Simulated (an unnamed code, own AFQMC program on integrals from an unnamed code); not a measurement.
# CH₂B (doublet): quantum Monte Carlo beside coupled cluster at distance B1–C2 = 2.902 Å, cc-pVDZ, part 2 of 2

unnamed code, Gaussian basis, and an in-house AFQMC program on its integrals; all values are calculated; cc-pVDZ, frozen cores. Earlier steps stand in the parts before.

## Step 9: CCSDT(Q) on UHF

File in.yaml:

```yaml
crystal:
  periodic: [false, false, false]
  atoms:
    - {symbol: B, position_ang: [0.000000, 0.000000, 1.425288]}
    - {symbol: C, position_ang: [0.000000, 0.000000, -1.476712]}
    - {symbol: H, position_ang: [0.000000, 0.000000, 2.597748]}
    - {symbol: H, position_ang: [0.000000, 0.000000, -2.546324]}
basis:
  gaussian: {orbitals: cc-pVDZ}
magnetization: {spin_polarized: true, initial_magnetization: 1}
correlation: {method: ccsdt_q, electrons: outside_noble_gas}
```

Launch:

```sh
$ dft run in.yaml --threads 1 --pin off --events-out ev --progress --plain --max-ram 1382MiB
```

Log:

```text
Functional definition: HF
  name "HF"
  cite "Fock, Z. Phys. 61, 126 (1930) doi:10.1007/BF01340294"
  parent pbe
  exchange = exact_x
  correlation = 0
662 factors; integrals over basis functions are off by at most 1.9e-7 eV
mean field evaluation 1: about -1723.5489 eV, gradient 8.8e0 eV
mean field evaluation 2: about -1723.5487 eV, gradient 8.8e0 eV
mean field evaluation 4: about -1724.3239 eV, gradient 5.9e-1 eV
mean field evaluation 8: about -1724.3293 eV, gradient 4.4e-4 eV
mean field evaluation 16: about -1724.4571 eV, gradient 8.6e-1 eV
mean field evaluation 32: about -1725.0011 eV, gradient 9.8e-2 eV
mean field evaluation 64: about -1724.1100 eV, gradient 2.6e0 eV
mean field evaluation 96: about -1724.3294 eV, gradient 1.1e-2 eV
mean field evaluation 128: about -1724.5200 eV, gradient 3.4e-3 eV
mean field evaluation 160: about -1724.6712 eV, gradient 4.1e-3 eV
mean field evaluation 192: about -1724.3887 eV, gradient 2.5e0 eV
mean field evaluation 224: about -1724.9039 eV, gradient 6.5e-1 eV
mean field evaluation 256: about -1724.3293 eV, gradient 1.0e-4 eV
mean field evaluation 288: about -1724.2449 eV, gradient 2.0e0 eV
mean field evaluation 320: about -1724.6526 eV, gradient 2.2e-1 eV
mean field evaluation 352: about -1724.6585 eV, gradient 2.5e-2 eV
mean field evaluation 384: about -1724.5070 eV, gradient 1.5e0 eV
mean field evaluation 416: about -1725.0044 eV, gradient 3.6e-3 eV
mean field evaluation 448: about -1724.9648 eV, gradient 1.5e-1 eV
mean field evaluation 480: about -1724.8685 eV, gradient 2.2e-1 eV
mean field evaluation 512: about -1725.0044 eV, gradient 1.1e-2 eV
mean field evaluation 544: about -1724.8629 eV, gradient 2.2e-1 eV
mean field evaluation 576: about -1724.8582 eV, gradient 9.3e-2 eV
mean field evaluation 608: about -1723.3713 eV, gradient 2.8e-1 eV
mean field evaluation 640: about -1723.1710 eV, gradient 2.4e0 eV
mean field evaluation 672: about -1723.3145 eV, gradient 1.0e-3 eV
mean field evaluation 704: about -1723.4369 eV, gradient 3.7e-2 eV
mean field evaluation 736: about -1724.7954 eV, gradient 6.6e-1 eV
mean field evaluation 768: about -1724.7301 eV, gradient 5.0e-3 eV
mean field evaluation 800: about -1723.0424 eV, gradient 4.6e0 eV
mean field evaluation 832: about -1724.7277 eV, gradient 1.1e-1 eV
mean field evaluation 864: about -1724.7150 eV, gradient 1.1e-1 eV
mean field evaluation 896: about -1724.7299 eV, gradient 7.3e-2 eV
mean field evaluation 928: about -1724.7302 eV, gradient 1.2e-3 eV
mean field evaluation 960: about -1724.7222 eV, gradient 1.0e-1 eV
mean field evaluation 992: about -1724.7133 eV, gradient 1.5e-1 eV
mean field evaluation 1024: about -1724.5535 eV, gradient 1.9e-2 eV
mean field evaluation 1056: about -1723.4710 eV, gradient 1.8e-2 eV
mean field -1725.12661884 eV, -63.3972339096 hartree, gradient 1.1e-6 eV, S^2 2.662787; 35 other end points of the search recorded, 0 dependent functions left out
determinant -1725.12661884 eV, -63.3972339096 hartree, with singles and doubles -1728.80225736 eV, -63.5323111339 hartree
determinant -1725.00446043 eV, -63.3927446706 hartree, with singles and doubles -1729.60457084 eV, -63.5617956104 hartree
determinant -1724.85886269 eV, -63.3873940525 hartree, with singles and doubles -1729.56950574 eV, -63.5605069917 hartree
determinant -1724.73016690 eV, -63.3826645694 hartree, with singles and doubles -1729.59864714 eV, -63.5615779181 hartree
determinant -1724.71400861 eV, -63.3820707633 hartree, with singles and doubles -1729.59810487 eV, -63.5615579901 hartree
determinant -1724.67118303 eV, -63.3804969522 hartree, with singles and doubles -1728.88855162 eV, -63.5354823895 hartree
determinant -1724.60480070 eV, -63.3780574467 hartree, with singles and doubles -1729.68485503 eV, -63.5647459999 hartree
determinant -1724.55371504 eV, -63.3761800833 hartree, with singles and doubles -1728.95605617 eV, -63.5379631358 hartree
determinant -1724.51975181 eV, -63.3749319577 hartree, with singles and doubles -1728.92223943 eV, -63.5367203935 hartree
determinant -1724.32927505 eV, -63.3679320656 hartree, with singles and doubles -1729.75678973 eV, -63.5673895513 hartree
determinant -1723.47126812 eV, -63.3364008927 hartree, with singles and doubles -1728.54180963 eV, -63.5227398561 hartree
determinant -1723.43695408 eV, -63.3351398748 hartree, with singles and doubles -1728.48827910 eV, -63.5207726456 hartree
determinant -1723.37349389 eV, -63.3328077561 hartree, with singles and doubles -1728.49750962 eV, -63.5211118608 hartree
determinant -1723.31451599 eV, -63.3306403579 hartree, with singles and doubles -1728.79784219 eV, -63.5321488793 hartree
determinant -1723.30507178 eV, -63.3302932899 hartree, with singles and doubles -1728.41677000 eV, -63.5181447345 hartree
determinant -1723.07995897 eV, -63.3220205465 hartree, with singles and doubles -1728.70250481 eV, -63.5286452952 hartree
determinant -1722.63375645 eV, -63.3056229063 hartree, with singles and doubles -1728.64941418 eV, -63.5266942504 hartree
determinant -1725.12661884 eV, -63.3972339096 hartree, with singles and doubles -1728.81946402 eV, -63.5329434668 hartree
determinant -1725.00446043 eV, -63.3927446706 hartree, with singles and doubles -1729.72531541 eV, -63.5662328913 hartree
determinant -1724.85886269 eV, -63.3873940525 hartree, with singles and doubles -1729.73308853 eV, -63.5665185482 hartree
determinant -1724.73016690 eV, -63.3826645694 hartree, with singles and doubles -1729.74349175 eV, -63.5669008595 hartree
determinant -1724.71400861 eV, -63.3820707633 hartree, with singles and doubles -1729.74248148 eV, -63.5668637327 hartree
determinant -1724.60480070 eV, -63.3780574467 hartree, with singles and doubles -1729.72984444 eV, -63.5663993301 hartree
determinant -1724.32927505 eV, -63.3679320656 hartree, with singles and doubles -1729.75723323 eV, -63.5674058497 hartree
2 core orbitals not correlated: weight in the atoms' cores, before any rotation towards them, 1.000 or more for the frozen orbitals, at most 0.000 for the correlated occupied ones
reference -1724.32927505 eV, -63.3679320656 hartree; 5, 4 occupied and 31, 32 virtual orbitals, 662 factors
second order -3.91272031 eV of doubles, -0.00000000 eV of singles
cycle   1  -4.85003307 eV  change   -9.4e-1 eV  update   8.9e-2
cycle   2  -5.48044957 eV  change   -6.3e-1 eV  update   5.0e-2
cycle   3  -5.54816821 eV  change   -6.8e-2 eV  update   2.0e-2
cycle   4  -5.55984487 eV  change   -1.2e-2 eV  update   9.0e-3
cycle   5  -5.56271821 eV  change   -2.9e-3 eV  update   5.3e-3
cycle   6  -5.56337721 eV  change   -6.6e-4 eV  update   3.4e-3
cycle   7  -5.56480442 eV  change   -1.4e-3 eV  update   2.0e-3
cycle   8  -5.56620479 eV  change   -1.4e-3 eV  update   1.6e-3
cycle   9  -5.56693788 eV  change   -7.3e-4 eV  update   1.4e-3
cycle  10  -5.56645098 eV  change    4.9e-4 eV  update   1.2e-3
cycle  11  -5.56668597 eV  change   -2.3e-4 eV  update   9.7e-4
cycle  12  -5.56688500 eV  change   -2.0e-4 eV  update   8.0e-4
cycle  13  -5.56756920 eV  change   -6.8e-4 eV  update   7.3e-4
cycle  14  -5.56800630 eV  change   -4.4e-4 eV  update   6.9e-4
cycle  15  -5.56800820 eV  change   -1.9e-6 eV  update   4.8e-4
cycle  16  -5.56794326 eV  change    6.5e-5 eV  update   3.4e-4
cycle  17  -5.56787020 eV  change    7.3e-5 eV  update   3.5e-4
cycle  18  -5.56787466 eV  change   -4.5e-6 eV  update   3.3e-4
cycle  19  -5.56794709 eV  change   -7.2e-5 eV  update   2.5e-4
cycle  20  -5.56798526 eV  change   -3.8e-5 eV  update   1.1e-4
cycle  21  -5.56799694 eV  change   -1.2e-5 eV  update   5.3e-5
cycle  22  -5.56799222 eV  change    4.7e-6 eV  update   4.3e-5
cycle  23  -5.56798279 eV  change    9.4e-6 eV  update   3.5e-5
cycle  24  -5.56797759 eV  change    5.2e-6 eV  update   2.4e-5
cycle  25  -5.56798052 eV  change   -2.9e-6 eV  update   1.8e-5
cycle  26  -5.56798480 eV  change   -4.3e-6 eV  update   1.2e-5
cycle  27  -5.56798705 eV  change   -2.2e-6 eV  update   1.5e-5
cycle  28  -5.56798681 eV  change    2.4e-7 eV  update   1.3e-5
cycle  29  -5.56798608 eV  change    7.3e-7 eV  update   1.2e-5
cycle  30  -5.56798615 eV  change   -7.0e-8 eV  update   7.9e-6
cycle  31  -5.56798685 eV  change   -7.0e-7 eV  update   6.3e-6
cycle  32  -5.56798815 eV  change   -1.3e-6 eV  update   4.0e-6
cycle  33  -5.56798911 eV  change   -9.6e-7 eV  update   2.9e-6
cycle  34  -5.56798996 eV  change   -8.5e-7 eV  update   3.0e-6
cycle  35  -5.56799090 eV  change   -9.4e-7 eV  update   2.2e-6
cycle  36  -5.56799171 eV  change   -8.1e-7 eV  update   1.9e-6
cycle  37  -5.56799217 eV  change   -4.6e-7 eV  update   1.5e-6
cycle  38  -5.56799231 eV  change   -1.3e-7 eV  update   1.6e-6
cycle  39  -5.56799240 eV  change   -9.3e-8 eV  update   1.3e-6
cycle  40  -5.56799254 eV  change   -1.4e-7 eV  update   9.2e-7
perturbative correction -0.00339377 eV, -0.0001247188 hartree
Total energy: -1729.90066135 eV, -63.5726767360 hartree
```

Run time: 33 s. Hardware: 1 thread of Intel Xeon Platinum 8259CL at 2.50GHz (Skylake/Cascade Lake), shared host.

From the report: ⟨S²⟩ of the determinant 0.756 (pure doublet: 0.75); correlation -5.5714 eV; T1 0.010; largest double amplitude 0.14.

## Step 10: Phaseless AFQMC, CISD trial on UHF

It reads the integrals that the CCSD(T) run on this determinant wrote.

Launch:

```sh
$ afqmc ham --method phaseless --trial cisd --walkers 60 --populations 1 --least-time 40 --time-step 0.005 --steps-per-block 50 --equilibration-blocks 40 --max-blocks 300 --target-error 0.00072 --factor-cut 1e-05 --start spin_pure --seed 4148 --release-times 0.24,0.51,0.99,1.62,2.4 --release-step 0.03 --release-every 4 --taylor-order 6
```

Log:

```text
orbitals 36  electrons 5 4  factors 254 of 354
reference energy -63.36793206 Eh
CCSD correlation -0.19947389 Eh in 18 cycles, weight of the determinant in the CISD state 0.8480
energy of the start -63.567293 Eh
 block  time / (1/Eh)  mean weight  energy / Eh
     1     0.250  1.0016  -63.564317
     2     0.500  1.0004  -63.564914
     3     0.750  1.0001  -63.566215
     4     1.000  0.9999  -63.566706
     5     1.250  1.0011  -63.566791
     6     1.500  1.0001  -63.568977
     7     1.750  1.0012  -63.571926
     8     2.000  0.9983  -63.570842
     9     2.250  0.9992  -63.568153
    10     2.500  1.0004  -63.571735
    11     2.750  0.9996  -63.570080
    16     4.000  1.0011  -63.572999
    21     5.250  1.0018  -63.572292
    26     6.500  0.9969  -63.579127
    31     7.750  0.9960  -63.570007
    36     9.000  0.9993  -63.568568
    41    10.250  0.9992  -63.569955
    46    11.500  1.0005  -63.573788
    51    12.750  1.0011  -63.582033
    56    14.000  1.0017  -63.564622
    61    15.250  0.9987  -63.573625
    66    16.500  1.0012  -63.569476
    71    17.750  1.0021  -63.570894
    76    19.000  0.9996  -63.582037
    81    20.250  1.0022  -63.566239
    86    21.500  0.9977  -63.569158
    91    22.750  1.0023  -63.578017
    96    24.000  0.9998  -63.568172
   101    25.250  1.0026  -63.569936
   106    26.500  1.0022  -63.568455
   111    27.750  1.0028  -63.567902
   116    29.000  1.0034  -63.572656
   121    30.250  1.0012  -63.572838
   126    31.500  1.0016  -63.567359
   131    32.750  0.9989  -63.590000
   136    34.000  0.9991  -63.568347
   141    35.250  1.0011  -63.569846
   146    36.500  1.0010  -63.571760
   151    37.750  1.0025  -63.570606
   156    39.000  0.9994  -63.573857
   161    40.250  1.0010  -63.566384
   166    41.500  0.9994  -63.568933
   171    42.750  0.9975  -63.566600
   176    44.000  1.0010  -63.569856
   181    45.250  1.0001  -63.574747
   186    46.500  1.0020  -63.571067
   191    47.750  1.0001  -63.582978
   196    49.000  0.9998  -63.573520
blocks merged  error / Eh  count
     1  0.000363  160
     2  0.000448  80
     4  0.000552  40
     8  0.000649  20
    16  0.000590  10
released: time / (1/Eh)  energy / Eh  error  mean overlap
  0.24  -63.571629  0.000651  1.0025
  0.51  -63.572686  0.000901  0.9925
  0.99  -63.571812  0.000676  0.9861
  1.62  -63.571965  0.000844  0.9859
  2.40  -63.572864  0.001258  0.9881
energy -63.571683 +/- 0.000649 Eh
```

Energy -1729.8736 ± 0.0177 eV. Caveats: constraint bias not in the error.

## Step 11: Phaseless AFQMC, single-determinant trial on UHF

It reads the integrals that the CCSD(T) run on this determinant wrote.

Launch:

```sh
$ afqmc ham --method phaseless --trial hf --walkers 120 --populations 1 --least-time 40 --time-step 0.005 --steps-per-block 20 --equilibration-blocks 160 --max-blocks 600 --target-error 0.00216 --factor-cut 1e-05 --start spin_pure --seed 2948 --taylor-order 6
```

Log:

```text
orbitals 36  electrons 5 4  factors 254 of 354
reference energy -63.36793206 Eh
CCSD correlation -0.19947389 Eh in 18 cycles, weight of the determinant in the CISD state 0.8480
energy of the start -63.368033 Eh
 block  time / (1/Eh)  mean weight  energy / Eh
     1     0.100  1.0013  -63.403511
     2     0.200  1.0016  -63.431145
     3     0.300  1.0033  -63.449490
     4     0.400  0.9994  -63.468348
     5     0.500  1.0014  -63.482008
     6     0.600  0.9995  -63.489125
     7     0.700  1.0012  -63.501071
     8     0.800  1.0006  -63.510002
     9     0.900  1.0006  -63.523571
    10     1.000  0.9995  -63.532322
    15     1.500  0.9992  -63.544337
    29     2.900  0.9994  -63.577286
    43     4.300  1.0014  -63.572221
    57     5.700  0.9996  -63.584392
    71     7.100  0.9998  -63.577813
    85     8.500  0.9999  -63.599779
    99     9.900  0.9993  -63.567898
   113    11.300  0.9993  -63.547299
   127    12.700  1.0004  -63.535649
   141    14.100  0.9995  -63.563121
   155    15.500  0.9996  -63.546369
   169    16.900  0.9991  -63.588805
   183    18.300  1.0009  -63.565518
   197    19.700  1.0001  -63.566865
   211    21.100  0.9987  -63.549525
   225    22.500  0.9988  -63.540979
   239    23.900  1.0012  -63.558795
   253    25.300  1.0012  -63.551561
   267    26.700  1.0007  -63.575191
   281    28.100  0.9984  -63.570656
   295    29.500  0.9992  -63.568105
   309    30.900  1.0009  -63.571499
   323    32.300  1.0011  -63.582527
   337    33.700  1.0002  -63.567392
   351    35.100  1.0000  -63.567691
   365    36.500  0.9999  -63.560364
   379    37.900  0.9994  -63.577779
   393    39.300  1.0011  -63.559490
   407    40.700  0.9994  -63.551868
   421    42.100  0.9988  -63.570255
   435    43.500  1.0015  -63.602334
   449    44.900  0.9984  -63.562621
   463    46.300  1.0000  -63.601562
   477    47.700  1.0000  -63.560571
   491    49.100  0.9990  -63.569257
   505    50.500  1.0018  -63.591738
   519    51.900  0.9996  -63.584812
   533    53.300  1.0016  -63.576783
   547    54.700  0.9986  -63.552099
blocks merged  error / Eh  count
     1  0.000768  400
     2  0.000973  200
     4  0.001195  100
     8  0.001416  50
    16  0.001701  25
    32  0.001723  12
energy -63.569271 +/- 0.001701 Eh
```

Energy -1729.8080 ± 0.0463 eV. Caveats: constraint bias not in the error.

## Step 12: All levels side by side

On the UHF determinant, counted from CCSDT(Q) (a yardstick, not exact):

```tsv
level	energy (eV)	from CCSDT(Q) (kcal/mol)	statistical error (kcal/mol)
HF	-1724.3293	+128.48	
MP2	-1728.2420	+38.25	
CCSD	-1729.7572	+3.31	
CCSD(T)	-1729.8641	+0.84	
CCSDT(Q)	-1729.9007	0.00	
Phaseless AFQMC, CISD trial, step 0.005, 60 walkers	-1729.8736	+0.62	0.41
Phaseless AFQMC, single-determinant trial, step 0.005, 120 walkers	-1729.8080	+2.14	1.07
```

The functionals' totals stand on their own zeros and serve differences with other points: PBE -1731.797 eV; r2SCAN -1733.571 eV; PBE0 -1732.253 eV; B3LYP -1735.009 eV; wB97M-V -1733.657 eV; B2PLYP -1732.704 eV.

## Step 13: What came out

What follows sums up all 2 parts.

| quantity | value |
| --- | --- |
| CCSD(T) on UHF from CCSDT(Q) | +0.84 kcal/mol |
| Phaseless AFQMC, CISD trial on UHF from CCSDT(Q) | +0.62 ± 0.41 kcal/mol |
| Phaseless AFQMC, single-determinant trial on UHF from CCSDT(Q) | +2.14 ± 1.07 kcal/mol |

In words: On UHF the phaseless walk with the CISD trial lies +0.62 kcal/mol from CCSDT(Q), within three error bars. Error bars are statistical and leave out the constraint, the time step and what remains of the start.
